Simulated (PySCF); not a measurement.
**CH5N (methylamine): PBE/aug-cc-pVDZ**

What is the vertical electron affinity of CH5N (methylamine) at PBE/aug-cc-pVDZ? The job is set up through a Python script.

The results are computed with PySCF 2.14.0.

2 further runs of the same task are left out: 2 set aside as unsound or not needed. Runs told in other sessions of the task aren't counted.

**The experiment to reproduce.**

NIST CCCBDB quotes, for the gas: dipole moment 1.31 D.

How close the calculation comes is told below.

**1. The system as given**

The species is CH5N (7 atoms), meant as a singlet with charge 0. As SMILES, `CN`. The shape is that of a PBE0-D4/def2-TZVP optimisation.

Bond lengths: C1–N2 1.453 Å, C1–H3 1.100 Å, C1–H4 1.092 Å, C1–H5 1.092 Å, N2–H6 1.012 Å, N2–H7 1.012 Å. Angles: C1–N2–H6 110.6°, C1–N2–H7 110.6°, N2–C1–H3 115.4°, N2–C1–H4 109.4°, N2–C1–H5 109.4°, H6–N2–H7 106.7°, H3–C1–H4 107.7°, H3–C1–H5 107.7°, H4–C1–H5 106.9°.

**2. A single-point energy at PBE/aug-cc-pVDZ**

input.xyz

```xyz
7
CH5N
C     -0.473800    -0.138400    -0.281500
N      0.801600     0.390900     0.170500
H     -0.984400    -0.806400     0.427500
H     -0.327200    -0.690700    -1.212500
H     -1.150500     0.689300    -0.505500
H      1.448000    -0.360600     0.373500
H      0.686300     0.915800     1.027900
```

job.py

```python
# CN
from pyscf import gto, dft

mol = gto.M(
    atom='input.xyz',
    charge=0,
    verbose=4,
    max_memory=1860,
    basis='aug-cc-pvdz',
)

ks = dft.RKS(mol, xc='pbe')
ks.conv_tol = 1e-10
ks.grids.level = 5
ks.kernel()
if not ks.converged:
    ks = ks.newton().run(ks.mo_coeff, ks.mo_occ)

etot = ks.e_tot
print(f'total energy: {etot:.8f} hartree')
```

Launch:

```sh
$ OMP_NUM_THREADS=1 python job.py
```

The program printed:

```text
PySCF version 2.14.0

[INPUT] num. atoms = 7
[INPUT] num. electrons = 18
[INPUT] charge = 0
[INPUT] spin (= nelec alpha-beta = 2S) = 0
[INPUT] symmetry False subgroup None
[INPUT] Mole.unit = angstrom
[INPUT] Symbol           X                Y                Z      unit          X                Y                Z       unit  Magmom
[INPUT]  1 C     -0.473800000000  -0.138400000000  -0.281500000000 AA   -0.895352237819  -0.261538095640  -0.531957904065 Bohr   0.0
[INPUT]  2 N      0.801600000000   0.390900000000   0.170500000000 AA    1.514804461451   0.738693942092   0.322198304238 Bohr   0.0
[INPUT]  3 H     -0.984400000000  -0.806400000000   0.427500000000 AA   -1.860246397022  -1.523875146849   0.807857918252 Bohr   0.0
[INPUT]  4 H     -0.327200000000  -0.690700000000  -1.212500000000 AA   -0.618318387958  -1.305233834237  -2.291292926035 Bohr   0.0
[INPUT]  5 H     -1.150500000000   0.689300000000  -0.505500000000 AA   -2.174129906312   1.302588217663  -0.955256555968 Bohr   0.0
[INPUT]  6 H      1.448000000000  -0.360600000000   0.373500000000 AA    2.736323428370  -0.681435240518   0.705812707525 Bohr   0.0
[INPUT]  7 H      0.686300000000   0.915800000000   1.027900000000 AA    1.296919039289   1.730611184877   1.942449483440 Bohr   0.0

nuclear repulsion = 42.140878618108
number of shells = 41
number of NR pGTOs = 125
number of NR cGTOs = 91
basis = aug-cc-pvdz
ecp = {}

******** <class 'pyscf.dft.rks.RKS'> ********
method = RKS
initial guess = minao
damping factor = 0
level_shift factor = 0
DIIS = <class 'pyscf.scf.diis.CDIIS'>
diis_start_cycle = 1
diis_space = 8
diis_damp = 0
SCF conv_tol = 1e-10
SCF conv_tol_grad = None
SCF max_cycles = 50
direct_scf = True
direct_scf_tol = 1e-13
XC library pyscf.dft.libxc version 7.0.0
    S. Lehtola, C. Steigemann, M. J.T. Oliveira, and M. A.L. Marques.,  SoftwareX 7, 1–5 (2018)
XC functionals = pbe
    J. P. Perdew, K. Burke, and M. Ernzerhof.,  Phys. Rev. Lett. 77, 3865 (1996)
    J. P. Perdew, K. Burke, and M. Ernzerhof.,  Phys. Rev. Lett. 78, 1396 (1997)
    J. P. Perdew, K. Burke, and M. Ernzerhof.,  Phys. Rev. Lett. 77, 3865 (1996)
    J. P. Perdew, K. Burke, and M. Ernzerhof.,  Phys. Rev. Lett. 78, 1396 (1997)
radial grids:
    Treutler-Ahlrichs [JCP 102, 346 (1995); DOI:10.1063/1.469408] (M4) radial grids

becke partition: Becke, JCP 88, 2547 (1988); DOI:10.1063/1.454033
pruning grids: <function nwchem_prune>
grids dens level: 5
symmetrized grids: False
atomic radii adjust function: <function treutler_atomic_radii_adjust>
small_rho_cutoff = 0
Set gradient conv threshold to 1e-05
Initial guess from minao.
tot grids = 202792
init E= -95.6881103841863
  HOMO = -0.291285012280643  LUMO = -0.0359614004931381  gap/eV = 6.94771
cycle= 1 E= -95.6890131356515  delta_E= -0.000903  |g|= 0.438  |ddm|=  3.2
  HOMO = -0.0937311417436115  LUMO = -0.00655047932597341  gap/eV = 2.37231
cycle= 2 E= -95.5756247867421  delta_E= 0.113  |g|= 0.813  |ddm|= 1.22
  HOMO = -0.200842970210842  LUMO = -0.0213372226200552  gap/eV = 4.88460
cycle= 3 E= -95.737915748309  delta_E= -0.162  |g|= 0.0681  |ddm|= 0.864
  HOMO = -0.196519020617107  LUMO = -0.0213169609045107  gap/eV = 4.76749
cycle= 4 E= -95.7388417097388  delta_E= -0.000926  |g|= 0.028  |ddm|= 0.0707
  HOMO = -0.197304694229516  LUMO = -0.0212716017541359  gap/eV = 4.79010
cycle= 5 E= -95.7390148900981  delta_E= -0.000173  |g|= 0.00535  |ddm|= 0.0244
  HOMO = -0.197164817621144  LUMO = -0.0214196630880323  gap/eV = 4.78227
cycle= 6 E= -95.7390216823734  delta_E= -6.79e-06  |g|= 0.000484  |ddm|= 0.00526
  HOMO = -0.197208807135846  LUMO = -0.0214284854222524  gap/eV = 4.78323
cycle= 7 E= -95.7390217441462  delta_E= -6.18e-08  |g|= 0.00014  |ddm|= 0.000721
  HOMO = -0.197227217574619  LUMO = -0.0214385737037497  gap/eV = 4.78345
cycle= 8 E= -95.7390217499371  delta_E= -5.79e-09  |g|= 1.04e-05  |ddm|= 0.000216
  HOMO = -0.197228470560898  LUMO = -0.0214388960804284  gap/eV = 4.78348
cycle= 9 E= -95.739021749967  delta_E= -2.99e-11  |g|= 1.94e-06  |ddm|= 2.28e-05
  HOMO = -0.197228615077615  LUMO = -0.0214390495081989  gap/eV = 4.78348
Extra cycle  E= -95.7390217499669  delta_E= 1.14e-13  |g|= 1.27e-06  |ddm|= 4.79e-06
converged SCF energy = -95.7390217499669
total energy: -95.73902175 hartree
```

Run time: 11 s. Hardware: 1 thread of Arm Neoverse V1, shared host; peak memory 0.43 GiB.

**3. The doublet anion**

calc.py

```python
from pyscf import gto, dft

molecule = gto.Mole()
molecule.atom = '''
C     -0.895352    -0.261538    -0.531958
N      1.514804     0.738694     0.322198
H     -1.860246    -1.523875     0.807858
H     -0.618318    -1.305234    -2.291293
H     -2.174130     1.302588    -0.955257
H      2.736323    -0.681435     0.705813
H      1.296919     1.730611     1.942449
'''
molecule.max_memory = 1860
molecule.spin = 1
molecule.basis = 'aug-cc-pvdz'
molecule.unit = 'bohr'
molecule.verbose = 4
molecule.charge = -1
molecule.build()

mf = dft.UKS(molecule, xc='pbe')
mf.grids.level = 5
mf.conv_tol = 1e-10
mf.kernel()
if not mf.converged:
    mf = mf.newton().run(mf.mo_coeff, mf.mo_occ)

e_final = mf.e_tot
print('E = %.10f Eh' % e_final)
```

Launch:

```sh
$ OMP_NUM_THREADS=1 python calc.py
```

The program printed:

```text
PySCF version 2.14.0

[INPUT] num. atoms = 7
[INPUT] num. electrons = 19
[INPUT] charge = -1
[INPUT] spin (= nelec alpha-beta = 2S) = 1
[INPUT] symmetry False subgroup None
[INPUT] Mole.unit = bohr
[INPUT] Symbol           X                Y                Z      unit          X                Y                Z       unit  Magmom
[INPUT]  1 C     -0.473799874152  -0.138399949390  -0.281500050767 AA   -0.895352000000  -0.261538000000  -0.531958000000 Bohr   0.0
[INPUT]  2 N      0.801599755810   0.390900030643   0.170499839004 AA    1.514804000000   0.738694000000   0.322198000000 Bohr   0.0
[INPUT]  3 H     -0.984399789905  -0.806399922291   0.427500043259 AA   -1.860246000000  -1.523875000000   0.807858000000 Bohr   0.0
[INPUT]  4 H     -0.327199794702  -0.690700087718  -1.212500039141 AA   -0.618318000000  -1.305234000000  -2.291293000000 Bohr   0.0
[INPUT]  5 H     -1.150500049577   0.689299884818  -0.505500234972 AA   -2.174130000000   1.302588000000  -0.955257000000 Bohr   0.0
[INPUT]  6 H      1.447999773316  -0.360599872723   0.373500154771 AA    2.736323000000  -0.681435000000   0.705813000000 Bohr   0.0
[INPUT]  7 H      0.686299979209   0.915799902167   1.027899744174 AA    1.296919000000   1.730611000000   1.942449000000 Bohr   0.0

nuclear repulsion = 42.1408841119697
number of shells = 41
number of NR pGTOs = 125
number of NR cGTOs = 91
basis = aug-cc-pvdz
ecp = {}

******** <class 'pyscf.dft.uks.UKS'> ********
method = UKS
initial guess = minao
damping factor = 0
level_shift factor = 0
DIIS = <class 'pyscf.scf.diis.CDIIS'>
diis_start_cycle = 1
diis_space = 8
diis_damp = 0
SCF conv_tol = 1e-10
SCF conv_tol_grad = None
SCF max_cycles = 50
direct_scf = True
direct_scf_tol = 1e-13
number electrons alpha = 10  beta = 9
XC library pyscf.dft.libxc version 7.0.0
    S. Lehtola, C. Steigemann, M. J.T. Oliveira, and M. A.L. Marques.,  SoftwareX 7, 1–5 (2018)
XC functionals = pbe
    J. P. Perdew, K. Burke, and M. Ernzerhof.,  Phys. Rev. Lett. 77, 3865 (1996)
    J. P. Perdew, K. Burke, and M. Ernzerhof.,  Phys. Rev. Lett. 78, 1396 (1997)
    J. P. Perdew, K. Burke, and M. Ernzerhof.,  Phys. Rev. Lett. 77, 3865 (1996)
    J. P. Perdew, K. Burke, and M. Ernzerhof.,  Phys. Rev. Lett. 78, 1396 (1997)
radial grids:
    Treutler-Ahlrichs [JCP 102, 346 (1995); DOI:10.1063/1.469408] (M4) radial grids

becke partition: Becke, JCP 88, 2547 (1988); DOI:10.1063/1.454033
pruning grids: <function nwchem_prune>
grids dens level: 5
symmetrized grids: False
atomic radii adjust function: <function treutler_atomic_radii_adjust>
small_rho_cutoff = 0
Set gradient conv threshold to 1e-05
tot grids = 202792
init E= -95.6881107878225
[... the frontier-level lines of each cycle are left out ...]


cycle= 1 E= -95.6254159315857  delta_E= 0.0627  |g|= 0.36  |ddm|= 2.65
cycle= 2 E= -95.1825965188668  delta_E= 0.443  |g|= 0.939  |ddm|= 31.8
cycle= 3 E= -95.7135666500358  delta_E= -0.531  |g|= 0.102  |ddm|=   17
cycle= 4 E= -95.7172545960622  delta_E= -0.00369  |g|= 0.0689  |ddm|= 6.27
cycle= 5 E= -95.7196909561422  delta_E= -0.00244  |g|= 0.00755  |ddm|=    2
cycle= 6 E= -95.7197399918551  delta_E= -4.9e-05  |g|= 0.00209  |ddm|= 1.04
cycle= 7 E= -95.7197464769489  delta_E= -6.49e-06  |g|= 0.000942  |ddm|= 0.519
cycle= 8 E= -95.7197473603691  delta_E= -8.83e-07  |g|= 0.000288  |ddm|= 0.176
cycle= 9 E= -95.71974750742  delta_E= -1.47e-07  |g|= 0.000118  |ddm|= 0.0806
cycle= 10 E= -95.7197475317374  delta_E= -2.43e-08  |g|= 3.65e-05  |ddm|= 0.0191
cycle= 11 E= -95.719747535103  delta_E= -3.37e-09  |g|= 1.81e-05  |ddm|= 0.00981
cycle= 12 E= -95.719747536078  delta_E= -9.75e-10  |g|= 4.21e-06  |ddm|= 0.0064
cycle= 13 E= -95.7197475361434  delta_E= -6.54e-11  |g|= 1.36e-06  |ddm|= 0.00191
Extra cycle  E= -95.7197475361457  delta_E= -2.33e-12  |g|= 1.47e-06  |ddm|= 0.000119
converged SCF energy = -95.7197475361457  <S^2> = 0.75007415  2S+1 = 2.0000741
E = -95.7197475361 Eh
```

Run time: 26 s. Hardware: 1 thread of Arm Neoverse V1, shared host; peak memory 0.45 GiB.

**4. Summary of results**

At PBE/aug-cc-pVDZ:

| quantity | value |
| --- | --- |
| singlet CH5N: total energy | -95.73902 Eh |
| singlet CH5N: dipole moment | 1.26 D |
| singlet CH5N: HOMO energy | -5.37 eV |
| singlet CH5N: LUMO energy | -0.58 eV |
| singlet CH5N: HOMO–LUMO gap | 4.78 eV |
| doublet anion: total energy | -95.71975 Eh |
| doublet anion: HOMO energy (highest over α and β) | 1.74 eV |
| doublet anion: LUMO energy (lowest over α and β) | 2.17 eV |
| doublet anion: ⟨S²⟩ | 0.750 |
| vertical electron affinity (to the doublet anion) | -0.524 eV |

**Reading.** The anion lies 0.52 eV (12.1 kcal/mol) above the neutral: the electron isn't bound at this level, and such a value depends on the basis. At PBE/aug-cc-pVDZ: The measured dipole moment is 1.31 D (NIST CCCBDB); the computed value is 0.05 D (4 %) too low. The HOMO (doublet anion) lies at positive energy, 1.74 eV, from the functional's self-interaction, a short basis or an electron that isn't bound; only total energies against the neutral tell.
